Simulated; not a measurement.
# BH₂+ (triplet): one geometry, many settings at distance B1–H2 = 1.165 Å

Aim: run BH₂+ (triplet) at one geometry under a spread of methods and options, and see what each costs and gives.

The runs use an electronic-structure code, Gaussian basis; the settings change from run to run.

12 further runs of the same task are left out: 9 that didn't finish, 3 set aside as unsound or not needed.

## Step 1: The system

The geometry derives from a PBE0/def2-TZVP stationary point (not a proven minimum). One bond is set to the value named and the two fragments are kept rigid.

3 atoms, charge 1, spin multiplicity 3.

Atoms are counted from 1 here; the program's logs count them from 0.

Bond lengths: B1–H2 1.165 Å, B1–H3 1.291 Å. Angles: H2–B1–H3 66.8°.

## Step 2: CASSCF(2,7)/6-31G*

Contents of in.yaml:

```yaml
crystal:
  periodic: [false, false, false]
  atoms:
    - {symbol: B, position_ang: [0.000000, 0.005445, -0.161117]}
    - {symbol: H, position_ang: [0.000000, 0.646710, 0.811510]}
    - {symbol: H, position_ang: [0.000000, -0.705111, 0.916605]}
basis:
  gaussian: {orbitals: "6-31G*"}
total_charge: 1
magnetization: {spin_polarized: false, initial_magnetization: 2}
correlation: {active_space: {window: {electrons: 2, orbitals: 7}}}
```

Command:

```bash
> dft run in.yaml --threads 1 --pin off --events-out ev --progress --plain --max-ram 2393MiB
```

The log of the run:

```text
Functional definition: HF
  name "HF"
  cite "Fock, Z. Phys. 61, 126 (1930) doi:10.1007/BF01340294"
  parent pbe
  exchange = exact_x
  correlation = 0
203 factors; integrals over basis functions are off by at most 7.7e-4 eV
mean field evaluation 1: about -688.3499 eV, gradient 7.1e0 eV
mean field evaluation 2: about -688.3522 eV, gradient 7.1e0 eV
mean field evaluation 4: about -689.0124 eV, gradient 5.5e-1 eV
mean field evaluation 8: about -689.0169 eV, gradient 3.1e-4 eV
mean field -689.01690017 eV, -25.3209040487 hartree, gradient 1.6e-6 eV, S^2 2.000000; 0 other end points of the search recorded, 0 dependent functions left out
reference -689.01690017 eV, -25.3209040487 hartree; 4, 2 occupied and 15, 17 virtual orbitals, 203 factors
state -689.12492224 eV, -25.3248737866 hartree
Total energy: -689.12492224 eV, -25.3248737866 hartree
```

It took 0.36 s on 1 thread of Intel Xeon Platinum 8259CL at 2.50GHz, shared host.

From the report: 49 determinants; active occupations 1.00, 1.00, 0.00, 0.00, 0.00, 0.00, 0.00.

## Step 3: BCCD on UHF/pcseg-2

Contents of in.yaml:

```yaml
crystal:
  periodic: [false, false, false]
  atoms:
    - {symbol: B, position_ang: [0.000000, 0.005445, -0.161117]}
    - {symbol: H, position_ang: [0.000000, 0.646710, 0.811510]}
    - {symbol: H, position_ang: [0.000000, -0.705111, 0.916605]}
basis:
  gaussian: {orbitals: pcseg-2, fitting: {mean_field: def2-universal-jkfit}}
total_charge: 1
magnetization: {spin_polarized: true, initial_magnetization: 2}
correlation: {method: bccd, electrons: outside_noble_gas}
```

Launched as before.

The log of the run:

```text
Functional definition: HF
  name "HF"
  cite "Fock, Z. Phys. 61, 126 (1930) doi:10.1007/BF01340294"
  parent pbe
  exchange = exact_x
  correlation = 0
111 factors; integrals over basis functions are off by at most 1.2e0 eV
mean field evaluation 1: about -688.6951 eV, gradient 7.7e0 eV
mean field evaluation 2: about -689.2985 eV, gradient 2.9e0 eV
mean field evaluation 4: about -689.4373 eV, gradient 2.6e-1 eV
mean field evaluation 8: about -689.2985 eV, gradient 2.9e0 eV
mean field evaluation 16: about -686.0454 eV, gradient 1.1e-1 eV
mean field evaluation 32: about -686.0486 eV, gradient 1.0e-3 eV
mean field -689.43868086 eV, -25.3364042031 hartree, gradient 2.2e-6 eV, S^2 2.007338; 1 other end points of the search recorded, 0 dependent functions left out
determinant -689.43868086 eV, -25.3364042031 hartree, with singles and doubles -691.29432767 eV, -25.4045979656 hartree
determinant -686.04857466 eV, -25.2118200983 hartree, with singles and doubles -688.07326715 eV, -25.2862261751 hartree
1 core orbitals not correlated: weight in the atoms' cores, before any rotation towards them, 1.000 or more for the frozen orbitals, at most 0.000 for the correlated occupied ones
reference -689.43868086 eV, -25.3364042031 hartree; 3, 1 occupied and 54, 56 virtual orbitals, 111 factors
second order -1.42139041 eV of doubles, -0.00000000 eV of singles
cycle   1  -1.80714810 eV  change   -1.8e-1 eV  update   1.5e-2
cycle   2  -1.81191477 eV  change   -4.8e-3 eV  update   4.1e-3
cycle   3  -1.81455427 eV  change   -2.6e-3 eV  update   1.6e-3
cycle   4  -1.81556444 eV  change   -1.0e-3 eV  update   6.0e-4
cycle   5  -1.81566003 eV  change   -9.6e-5 eV  update   2.0e-4
cycle   6  -1.81567096 eV  change   -1.1e-5 eV  update   5.8e-5
cycle   7  -1.81567261 eV  change   -1.7e-6 eV  update   1.4e-5
cycle   8  -1.81566953 eV  change    3.1e-6 eV  update   4.6e-6
Total energy: -691.25435039 eV, -25.4031288277 hartree
```

It took 0.96 s on 1 thread of Intel Xeon Platinum 8259CL at 2.50GHz, shared host.

From the report: ⟨S²⟩ of the determinant 2.007 (pure triplet: 2.00); correlation -1.8157 eV; largest double amplitude 0.05.

## Step 4: BCCD on UHF/cc-pVTZ

Contents of in.yaml:

```yaml
crystal:
  periodic: [false, false, false]
  atoms:
    - {symbol: B, position_ang: [0.000000, 0.005445, -0.161117]}
    - {symbol: H, position_ang: [0.000000, 0.646710, 0.811510]}
    - {symbol: H, position_ang: [0.000000, -0.705111, 0.916605]}
basis:
  gaussian: {orbitals: cc-pVTZ}
total_charge: 1
magnetization: {spin_polarized: true, initial_magnetization: 2}
correlation: {method: bccd, electrons: valence}
scf: {omitted_lower_state_checks: [cluster_reference]}
output: {forces: true}
```

The command is unchanged.

The log of the run:

```text
Functional definition: HF
  name "HF"
  cite "Fock, Z. Phys. 61, 126 (1930) doi:10.1007/BF01340294"
  parent pbe
  exchange = exact_x
  correlation = 0
these checks for a lower state are left out or cut short: cluster_reference
325 factors; integrals over basis functions are off by at most 1.6e-3 eV
mean field evaluation 1: about -688.7404 eV, gradient 7.7e0 eV
mean field evaluation 2: about -688.7408 eV, gradient 7.7e0 eV
mean field evaluation 4: about -689.4663 eV, gradient 7.9e-1 eV
mean field evaluation 8: about -689.4794 eV, gradient 1.8e-3 eV
mean field -689.47939817 eV, -25.3379005369 hartree, gradient 2.9e-6 eV, S^2 2.007735; 0 other end points of the search recorded, 0 dependent functions left out
1 core orbitals not correlated: weight in the atoms' cores, before any rotation towards them, 1.000 or more for the frozen orbitals, at most 0.000 for the correlated occupied ones
reference -689.47939817 eV, -25.3379005369 hartree; 3, 1 occupied and 54, 56 virtual orbitals, 325 factors
second order -1.43830657 eV of doubles, -0.00000000 eV of singles
cycle   1  -1.70408093 eV  change   -2.7e-1 eV  update   3.9e-2
cycle   2  -1.82637434 eV  change   -1.2e-1 eV  update   1.8e-2
cycle   3  -1.83012967 eV  change   -3.8e-3 eV  update   5.5e-3
cycle   4  -1.83130867 eV  change   -1.2e-3 eV  update   1.6e-3
cycle   5  -1.83091655 eV  change    3.9e-4 eV  update   5.1e-4
cycle   6  -1.83099073 eV  change   -7.4e-5 eV  update   1.8e-4
cycle   7  -1.83102809 eV  change   -3.7e-5 eV  update   5.1e-5
cycle   8  -1.83100383 eV  change    2.4e-5 eV  update   1.5e-5
cycle   9  -1.83101015 eV  change   -6.3e-6 eV  update   5.6e-6
cycle  10  -1.83100899 eV  change    1.2e-6 eV  update   2.2e-6
cycle  11  -1.83100923 eV  change   -2.4e-7 eV  update   6.8e-7
the calculation of the forces begins
Total energy: -691.31040740 eV, -25.4051888851 hartree
Atom 0 at     0.000000     0.005445    -0.161117 Å, force     0.000000    -1.180067    -2.109828 eV/Å
Atom 1 at     0.000000     0.646710     0.811510 Å, force    -0.000000     1.297293     1.948922 eV/Å
Atom 2 at     0.000000    -0.705111     0.916605 Å, force     0.000000    -0.117226     0.160906 eV/Å
Dipole moment:    -0.000000    -0.029764     0.180994 e Å
Checks for a lower state left out: cluster_reference
```

Wall time 3.7 s (1 thread of Intel Xeon Platinum 8259CL at 2.50GHz, shared host); peak memory 0.26 GiB.

From the report: ⟨S²⟩ of the determinant 2.008 (pure triplet: 2.00); correlation -1.8310 eV; largest double amplitude 0.06.

## Step 5: CCSDT on ROHF/def2-mTZVP

Contents of in.yaml:

```yaml
crystal:
  periodic: [false, false, false]
  atoms:
    - {symbol: B, position_ang: [0.000000, 0.005445, -0.161117]}
    - {symbol: H, position_ang: [0.000000, 0.646710, 0.811510]}
    - {symbol: H, position_ang: [0.000000, -0.705111, 0.916605]}
basis:
  gaussian: {orbitals: def2-mTZVP}
total_charge: 1
magnetization: {spin_polarized: false, initial_magnetization: 2}
correlation: {method: ccsdt, electrons: outside_noble_gas}
scf: {lower_state_search: light}
```

Same command.

The log of the run:

```text
Functional definition: HF
  name "HF"
  cite "Fock, Z. Phys. 61, 126 (1930) doi:10.1007/BF01340294"
  parent pbe
  exchange = exact_x
  correlation = 0
421 factors; integrals over basis functions are off by at most 2.1e-7 eV
mean field evaluation 1: about -688.4048 eV, gradient 7.3e0 eV
mean field evaluation 2: about -688.4054 eV, gradient 7.3e0 eV
mean field evaluation 4: about -689.1227 eV, gradient 5.9e-1 eV
mean field evaluation 8: about -689.1274 eV, gradient 4.4e-4 eV
mean field evaluation 16: about -689.1274 eV, gradient 2.1e-6 eV
mean field evaluation 32: about -685.6639 eV, gradient 3.2e-2 eV
mean field -689.12735629 eV, -25.3249632364 hartree, gradient 2.1e-6 eV, S^2 2.000000; 1 other end points of the search recorded, 0 dependent functions left out
determinant -689.12735629 eV, -25.3249632364 hartree, with singles and doubles -690.55450203 eV, -25.3774098749 hartree
determinant -685.66392781 eV, -25.1976845872 hartree, with singles and doubles -687.27258935 eV, -25.2568018084 hartree
1 core orbitals not correlated: weight in the atoms' cores, before any rotation towards them, 1.000 or more for the frozen orbitals, at most 0.000 for the correlated occupied ones
reference -689.12735629 eV, -25.3249632364 hartree; 3, 1 occupied and 21, 23 virtual orbitals, 421 factors
second order -1.01605425 eV of doubles, -0.04813790 eV of singles
cycle   1  -1.30586340 eV  change   -2.4e-1 eV  update   4.1e-2
cycle   2  -1.45209699 eV  change   -1.5e-1 eV  update   2.0e-2
cycle   3  -1.46652702 eV  change   -1.4e-2 eV  update   6.7e-3
cycle   4  -1.46817035 eV  change   -1.6e-3 eV  update   1.8e-3
cycle   5  -1.46752086 eV  change    6.5e-4 eV  update   6.1e-4
cycle   6  -1.46772311 eV  change   -2.0e-4 eV  update   2.0e-4
cycle   7  -1.46780563 eV  change   -8.3e-5 eV  update   5.3e-5
cycle   8  -1.46777045 eV  change    3.5e-5 eV  update   1.2e-5
cycle   9  -1.46778227 eV  change   -1.2e-5 eV  update   3.8e-6
cycle  10  -1.46778100 eV  change    1.3e-6 eV  update   1.3e-6
cycle  11  -1.46778110 eV  change   -9.7e-8 eV  update   4.6e-7
Total energy: -690.59513739 eV, -25.3789031969 hartree
```

It took 1.1 s on 1 thread of Intel Xeon Platinum 8259CL at 2.50GHz, shared host.

From the report: correlation -1.4678 eV; T1 0.021; largest double amplitude 0.06.

## Step 6: CCSDT/cc-pVTZ

Contents of in.yaml:

```yaml
crystal:
  periodic: [false, false, false]
  atoms:
    - {symbol: B, position_ang: [0.000000, 0.005445, -0.161117]}
    - {symbol: H, position_ang: [0.000000, 0.646710, 0.811510]}
    - {symbol: H, position_ang: [0.000000, -0.705111, 0.916605]}
basis:
  gaussian: {orbitals: cc-pVTZ, fitting: {mean_field: def2-universal-jkfit}}
total_charge: 1
magnetization: {spin_polarized: true, initial_magnetization: 2}
hamiltonian: {xc: {name: r2SCAN}}
correlation: {method: ccsdt, electrons: outside_noble_gas}
output: {forces: true}
```

Launched as before.

The log of the run:

```text
Functional definition: r2SCAN
  name "r2SCAN"
  cite "Furness, Kaplan, Ning, Perdew & Sun, J. Phys. Chem. Lett. 11, 8208 (2020) doi:10.1021/acs.jpclett.0c02405"
  cite "Furness, Kaplan, Ning, Perdew & Sun, J. Phys. Chem. Lett. 11, 9248 (2020) doi:10.1021/acs.jpclett.0c03077"
  parent r2scan
  parameter k0 = 0.174
  parameter k1 = 0.065
  parameter a1 = 4.9479
  exchange = r2scan_x(k0 = k0, k1 = k1, a1 = a1)
  correlation = r2scan_c
111 factors; integrals over basis functions are off by at most 1.1e0 eV
mean field evaluation 1: about -692.4556 eV, gradient 9.9e0 eV
mean field evaluation 2: about -692.4536 eV, gradient 9.9e0 eV
mean field evaluation 4: about -693.0465 eV, gradient 5.4e-1 eV
mean field evaluation 8: about -693.0491 eV, gradient 4.8e-3 eV
mean field -693.04913376 eV, -25.4690859000 hartree, gradient 8.2e-6 eV, S^2 2.003808; 0 other end points of the search recorded, 0 dependent functions left out
1 core orbitals not correlated: weight in the atoms' cores, before any rotation towards them, 1.000 or more for the frozen orbitals, at most 0.000 for the correlated occupied ones
reference -689.39423867 eV, -25.3347709828 hartree; 3, 1 occupied and 54, 56 virtual orbitals, 111 factors
second order -1.48326244 eV of doubles, -0.04925604 eV of singles
cycle   1  -1.79016336 eV  change   -2.6e-1 eV  update   3.9e-2
cycle   2  -1.94381795 eV  change   -1.5e-1 eV  update   1.8e-2
cycle   3  -1.94603592 eV  change   -2.2e-3 eV  update   5.4e-3
cycle   4  -1.95141815 eV  change   -5.4e-3 eV  update   2.3e-3
cycle   5  -1.95095522 eV  change    4.6e-4 eV  update   7.8e-4
cycle   6  -1.95082024 eV  change    1.3e-4 eV  update   2.0e-4
cycle   7  -1.95096816 eV  change   -1.5e-4 eV  update   6.7e-5
cycle   8  -1.95095881 eV  change    9.3e-6 eV  update   2.0e-5
cycle   9  -1.95094899 eV  change    9.8e-6 eV  update   5.6e-6
cycle  10  -1.95095304 eV  change   -4.1e-6 eV  update   1.7e-6
cycle  11  -1.95095307 eV  change   -3.0e-8 eV  update   6.3e-7
cycle  12  -1.95095262 eV  change    4.6e-7 eV  update   2.7e-7
the calculation of the forces begins
mean field evaluation 16: about -689.3942 eV, gradient 5.0e0 eV
Total energy: -691.34519128 eV, -25.4064671690 hartree
Atom 0 at     0.000000     0.005445    -0.161117 Å, force     0.000000    -1.183639    -2.159074 eV/Å
Atom 1 at     0.000000     0.646710     0.811510 Å, force    -0.000000     1.320244     1.975873 eV/Å
Atom 2 at     0.000000    -0.705111     0.916605 Å, force     0.000000    -0.136605     0.183202 eV/Å
Dipole moment:     0.000000    -0.029351     0.181098 e Å
```

Run time: 36 s. Hardware: 1 thread of Intel Xeon Platinum 8259CL at 2.50GHz, shared host; peak memory 0.59 GiB.

From the report: ⟨S²⟩ of the determinant 2.004 (pure triplet: 2.00); correlation -1.9510 eV; T1 0.011; largest double amplitude 0.06. The orbitals are Kohn-Sham ones, so correlation energy and T1 don't compare with those on Hartree-Fock orbitals.

## Step 7: All runs side by side

Where basis and cores are those of an earlier FCI/cc-pVTZ run (-691.3574 eV), and the state is the same kind, the miss against it is given.

```
                             level         correlated  functions  energy (eV)  from FCI (meV)    time
                CASSCF(2,7)/6-31G*                            19    -689.1249                  0.36 s
               BCCD on UHF/pcseg-2  outside noble gas         58    -691.2544                  0.96 s
               BCCD on UHF/cc-pVTZ            valence         58    -691.3104            47.0   3.7 s
          CCSDT on ROHF/def2-mTZVP  outside noble gas         25    -690.5951                   1.1 s
CCSDT/cc-pVTZ (on r2SCAN orbitals)  outside noble gas         58    -691.3452            12.2    36 s
```

## Step 8: Summary of results

| quantity | value |
| --- | --- |
| runs | 5 |
| quickest | CASSCF(2,7)/6-31G*, 0.36 s |
| slowest | CCSDT/cc-pVTZ (on r2SCAN orbitals), 36 s |

Total energies in different bases, with other cores or another treatment of relativity can't be set against each other. CCSDT/cc-pVTZ (on r2SCAN orbitals) took 100 times as long as CASSCF(2,7)/6-31G*; the jobs differ in more than the method. Among the correlated runs with a miss given, it spans +12 to +47 meV. Cores frozen from Kohn-Sham orbitals shift the total energy.
